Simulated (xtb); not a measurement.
xtb input (GFN2-xTB):

```bash
xtb mol.xyz --gfn 2 --ohess tight --chrg 0 --uhf 0
```
mol.xyz:
```
2

F     -0.00160968    -0.01176012     0.43169994
H      0.00805267    -0.01807996    -0.48044844
```

Output:

```
           -------------------------------------------------
          |                Calculation Setup                |
           -------------------------------------------------

           -------------------------------------------------
          |                 G F N 2 - x T B                 |
           -------------------------------------------------

        Reference                      10.1021/acs.jctc.8b01176
      * Hamiltonian:
        H0-scaling (s, p, d)           1.850000    2.230000    2.230000
        zeta-weighting                 0.500000
      * Dispersion:
        s8                             2.700000
        a1                             0.520000
        a2                             5.000000
        s9                             5.000000
      * Repulsion:
        kExp                           1.500000    1.000000
        rExp                           1.000000
      * Coulomb:
        alpha                          2.000000
        third order                    shell-resolved
        anisotropic                    true
        a3                             3.000000
        a5                             4.000000
        cn-shift                       1.200000
        cn-exp                         4.000000
        max-rad                        5.000000

          ...................................................
          :                      SETUP                      :
          :.................................................:
          :  # basis functions                   5          :
          :  # atomic orbitals                   5          :
          :  # shells                            3          :
          :  # electrons                         8          :
          :  max. iterations                   250          :
          :  Hamiltonian                  GFN2-xTB          :
          :  restarted?                      false          :
          :  GBSA solvation                  false          :
          :  PC potential                    false          :
          :  electronic temp.          300.0000000     K    :
          :  accuracy                    1.0000000          :
          :  -> integral cutoff          0.2500000E+02      :
          :  -> integral neglect         0.1000000E-07      :
          :  -> SCF convergence          0.1000000E-05 Eh   :
          :  -> wf. convergence          0.1000000E-03 e    :
          :  Broyden damping             0.4000000          :
          :  net charge                          0          :
          :  unpaired electrons                  0          :
          ...................................................

 iter      E             dE          RMSdq      gap      omega  full diag
   1     -5.2430906 -0.524309E+01  0.429E+00   18.73       0.0  T
   2     -5.2456925 -0.260192E-02  0.239E+00   18.09       1.0  T
   3     -5.2463186 -0.626057E-03  0.507E-01   17.60       1.0  T
   4     -5.2463362 -0.176656E-04  0.402E-02   17.69       1.8  T
   5     -5.2463365 -0.202518E-06  0.165E-02   17.69       4.3  T
   6     -5.2463365 -0.662767E-08  0.931E-04   17.69      76.0  T
[...]
Topologies differ in total number of bonds
Writing topology from bond orders to xtbtopo.mol

molecular dipole:
                 x           y           z       tot (Debye)
 q only:        0.007      -0.005      -0.686
   full:        0.011      -0.007      -0.997       2.535
molecular quadrupole (traceless):
                xx          xy          yy          xz          yz          zz
 q only:       -0.032      -0.000      -0.031      -0.007       0.029       0.063
  q+dip:       -0.016      -0.001      -0.015      -0.009       0.042       0.031
   full:       -0.023      -0.001      -0.022      -0.009       0.042       0.045

           -------------------------------------------------
          |                Geometry Summary                 |
           -------------------------------------------------

      molecular mass/u    :       20.0063439
   center of mass at/Å    :       -0.0012186      -0.0120144       0.3949033
  moments of inertia/u·Å² :        0.6822012E-19   0.8324687E+00   0.8324687E+00
rotational constants/cm⁻¹ :        0.2471065E+21   0.2025017E+02   0.2025017E+02

 * 1 selected distances

     #   Z          #   Z                                           value/Å
     0   0          0   0                                         0.0000000 (max)

 * 0 distinct bonds (by element types)

   Z      Z             #   av. dist./Å        max./Å        min./Å

           -------------------------------------------------
          |               Frequency Printout                |
           -------------------------------------------------
 vibrational frequencies (cm⁻¹)
Molecule has the following symmetry elements: (Cinf) (sigma)
It seems to be the Cinfv point group
eigval :        0.00     0.00     0.00     0.00     0.00  3759.92
 reduced masses (amu)
   1: 18.09   2: 18.09   3: 18.09   4:  1.91   5:  1.91   6:  1.91
 IR intensities (km·mol⁻¹)
   1:  0.00   2:  0.00   3:  0.00   4:326.13   5:326.13   6: 71.95
 Raman intensities (Ä⁴*amu⁻¹)
   1:  0.00   2:  0.00   3:  0.00   4:  0.00   5:  0.00   6:  0.00
 output can be read by thermo (or use thermo option).
 writing <g98.out> molden fake output.
 recommended (thermochemical) frequency scaling factor: 1.0
           -------------------------------------------------
          |             Thermodynamic Functions             |
           -------------------------------------------------

cin symmetry found (for desy threshold:  0.10E+00) used in thermo

          ...................................................
          :                      SETUP                      :
          :.................................................:
          :  # frequencies                           1      :
          :  # imaginary freq.                       0      :
          :  linear?                              true      :
          :  only rotor calc.                    false      :
          :  symmetry                              cin      :
          :  rotational number                       1      :
          :  scaling factor                  1.0000000      :
          :  rotor cutoff                   50.0000000 cm⁻¹ :
          :  imag. cutoff                  -20.0000000 cm⁻¹ :
          :.................................................:

    mode    ω/cm⁻¹     T·S(HO)/kcal·mol⁻¹    T·S(FR)/kcal·mol⁻¹   T·S(vib)
   ------------------------------------------------------------------------
   ------------------------------------------------------------------------

   temp. (K)  partition function   enthalpy   heat capacity  entropy
                                   cal/mol     cal/K/mol   cal/K/mol   J/K/mol
 298.15  VIB   1.00                    0.000      0.000      0.000
         ROT   10.2                  592.502      1.987      6.609
         INT   10.2                  592.502      1.987      6.609
         TR   0.866E+26             1481.254      4.968     34.906
         TOT                        2073.7556     6.9554    41.5146   173.6972

       T/K    H(0)-H(T)+PV         H(T)/Eh          T*S/Eh         G(T)/Eh
   ------------------------------------------------------------------------
    298.15    0.330474E-02    0.118705E-01    0.197249E-01   -0.785448E-02
   ------------------------------------------------------------------------

         :::::::::::::::::::::::::::::::::::::::::::::::::::::
         ::                  THERMODYNAMIC                  ::
         :::::::::::::::::::::::::::::::::::::::::::::::::::::
         :: total free energy          -5.230728440537 Eh   ::
         ::.................................................::
         :: total energy               -5.222873960848 Eh   ::
         :: zero point energy           0.008565719175 Eh   ::
         :: G(RRHO) w/o ZPVE           -0.016420198864 Eh   ::
         :: G(RRHO) contrib.           -0.007854479689 Eh   ::
         :::::::::::::::::::::::::::::::::::::::::::::::::::::

optimized geometry written to: xtbopt.xyz

           -------------------------------------------------
          | TOTAL ENERGY               -5.222873960848 Eh   |
          | TOTAL ENTHALPY             -5.211003501715 Eh   |
          | TOTAL FREE ENERGY          -5.230728440537 Eh   |
          | GRADIENT NORM               0.000237522817 Eh/α |
          | HOMO-LUMO GAP              16.505752509236 eV   |
           -------------------------------------------------

------------------------------------------------------------------------
------------------------------------------------------------------------
 total:
 SCF:
Note: The following floating-point exceptions are signalling: IEEE_DENORMAL
normal termination of xtb
 ANC optimizer:
 analytical hessian:
```
